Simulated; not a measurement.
RuS₂: computed property card

RuS2:
```
RuS2
1.0
    5.54976     0.00000     0.00000
    0.00000     5.54976     0.00000
    0.00000     0.00000     5.54976
Ru S
4 8
Cartesian
  0.00000   0.00000   0.00000
  2.77488   0.00000   2.77488
  2.77488   2.77488   0.00000
  0.00000   2.77488   2.77488
  2.14296   2.14296   2.14296
  0.63192   3.40680   4.91784
  4.91784   0.63192   3.40680
  3.40680   4.91784   0.63192
  3.40680   3.40680   3.40680
  4.91784   2.14296   0.63192
  0.63192   4.91784   2.14296
  2.14296   0.63192   4.91784
```

Space group Pa-3 (No. 205); conventional cell a = b = c = 5.550 Å, α = β = γ = 90.00°.

Method: DFT-LDA with PAW potentials. Structure relaxed to zero pressure with the same functional. Other levels are named where they apply.

### Cell and energy

```yaml
volume_per_atom: 14.24 Å³
density: 6.42 g/cm³
Formation energy from the elements (no fitted shifts): -0.78 eV/atom
```

### Electronic structure

```yaml
band_gap: 0.45 eV (indirect)
valence_band_maximum: on the Γ–X line, 89 % of the way from Γ
conduction_band_minimum: at Γ
smallest_direct_gap_on_the_standard_path: 0.73 eV
electron_effective_mass: 0.33 mₑ (isotropic)
hole_effective_mass: 0.54, 0.88, 2.4 mₑ (principal values)
```

### Mechanics

```yaml
Bulk modulus (Birch–Murnaghan fit): 208 GPa
Pressure derivative B′: 4.8
Elastic constants (relaxed ions, GPa): C11 = 470, C12 = 77.7, C44 = 109
mechanical_stability: stable (all eigenvalues of C positive)
hill_bulk_and_shear_moduli: 208 and 138 GPa
Young's modulus: 340 GPa
Poisson's ratio: 0.23
debye_temperature_from_the_elastic_constants: 631 K
```

### Dielectric response

```yaml
Electronic dielectric constant ε∞ (DFPT): 16.5
Static dielectric constant ε0 (ions relaxed, cell fixed): 21.0
Born charges (a third of the trace): Ru -4.58, S +2.29 e
```

### Phonons

```yaml
Highest zone-centre frequency (without LO–TO term): 447 cm⁻¹
zone_centre_stability: no imaginary mode at Γ
dynamical_stability_on_the_path: stable (no imaginary branch)
zero_point_energy: 58.9 meV/atom
Vibrational entropy at 300 K: 18.4 J/(K·mol of atoms)
```

Measured values beside these (the calculation is for a static lattice, so differences also hold thermal and zero-point effects unless the basis says static lattice):

```tsv
quantity	measured	LDA	basis and source
ΔH_f (eV/atom)	-0.71	-0.78	room temperature; 298 K; as given in Amanda Wang, Ryan Kingsbury, Matthew McDermott et al., Scientific Reports (2021), doi:10.1038/s41598-021-94550-5
```

Symmetry was held in the LDA relaxation. The run is not spin-polarised. The references are the lowest solids computed at this level, not always the standard phases. Spin–orbit coupling is left out wherever it is not named.

Potentials: the later of the program's two PAW sets.
